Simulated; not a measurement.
According to DFT-r²SCAN+D4 with PAW potentials, InSe in the hexagonal phase (P6_3/mmc; In on 4f, Se on 4f) relaxes to a = 4.027 Å, c = 17.059 Å. In has 3 nearest neighbours from 2.65 Å (trigonal pyramidal); Se has 3 nearest neighbours from 2.65 Å (trigonal pyramidal). Against the elements it lies at -0.67 eV/atom, with no fitted shifts.

The Kohn–Sham gap is 0.89 eV (direct). The valence maximum lies at Γ and the conduction minimum at Γ. HSE06 on the same cell gives 1.21 eV. Gap from r²SCAN+D4 with spin–orbit coupling: 0.86 eV. Electrons at the band edge weigh 0.094, 0.14, 0.14 mₑ (principal values). The hole mass is 0.087, 1.8, 1.8 mₑ (principal values).

The bulk modulus is 212 kbar. Bader charges are In +0.77, Se -0.77 e.

Measured, for comparison: gap (eV) 1.17 [temperature not stated; as given in Sangtae Kim, Miso Lee, Changho Hong et al., Scientific Data (2020), doi:10.1038/s41597-020-00723-8] against 0.89 (0.86 with spin–orbit coupling); HSE06 1.21. The calculation is for a static lattice.

The r²SCAN+D4 relaxation kept the symmetry of its start. The references are the lowest solids computed at this level, not always the standard phases. Scalar-relativistic: spin–orbit coupling is off unless named, which matters more the heavier the elements.

Potentials: the later of the program's two PAW sets.
